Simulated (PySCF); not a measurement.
# Isomerisation enthalpies of C5H8

**The experiment to reproduce.**

CRC Handbook of Chemistry and Physics lists, for the gas at 298.15 K: enthalpy of formation of `C1=CCCC1` (cyclopentene) 34 kJ/mol; enthalpy of formation of `C=CC(=C)C` 75.5 kJ/mol; enthalpy of formation of `C=C/C=C/C` 76.1 kJ/mol; enthalpy of formation of `C=C/C=C\C` 81.4 kJ/mol; enthalpy of formation of `C=CCC=C` 105.7 kJ/mol; enthalpy of formation of `C=C1CCC1` 121.6 kJ/mol; enthalpy of formation of `C1CC12CC2` (spiropentane) 185.2 kJ/mol.

The results are set against them at the end.

Differences of these values give the isomerisation enthalpies. Geometries: PBE0-D3(BJ)/def2-SVP; runs in PySCF, gas phase, with a dispersion term only where the level names one. Total electronic energies (Eh):

```
   SMILES  PBE0-D3(BJ)/def2-SVP
 C1=CCCC1            -194.95705
C=CC(=C)C            -194.93095
C=C/C=C/C            -194.93189
C=C/C=C\C            -194.93024
  C=CCC=C            -194.91826
 C=C1CCC1            -194.92369
C1CC12CC2            -194.90918
```

Zero-point and thermal terms are left out, so the computed numbers are electronic energies.

## Comparison

Relative to `C1=CCCC1`, the lowest by measurement, in kJ/mol (measured: enthalpies at 298.15 K; computed: electronic energies):

```tsv
SMILES	measured	PBE0-D3(BJ)/def2-SVP
C1=CCCC1	0.0	0.0
C=CC(=C)C	41.5	68.5
C=C/C=C/C	42.1	66.1
C=C/C=C\C	47.4	70.4
C=CCC=C	71.7	101.9
C=C1CCC1	87.6	87.6
C1CC12CC2	151.2	125.7
```

Measured values: 34 kJ/mol (298.15 K; CRC Handbook of Chemistry and Physics) for the first row; the others come from the same table. Mean unsigned miss over the other isomers: PBE0-D3(BJ)/def2-SVP 21.6 kJ/mol. One conformer stands for `C=CC(=C)C`, `C=C/C=C/C`, `C=C/C=C\C` and `C=CCC=C`, not necessarily the lowest, while the measurement averages over conformers. Where a level misses, the cause wasn't examined.

Cost: 7 timed runs behind this (PBE0-D3(BJ)/def2-SVP geometry optimisation; inputs of 13 atoms) needed 13 to 32 s of wall time each (median 20 s), on one thread of Arm Neoverse V2 or Intel Xeon Platinum 8488C (where recorded). Some hosts were shared with other jobs, which can slow a run.
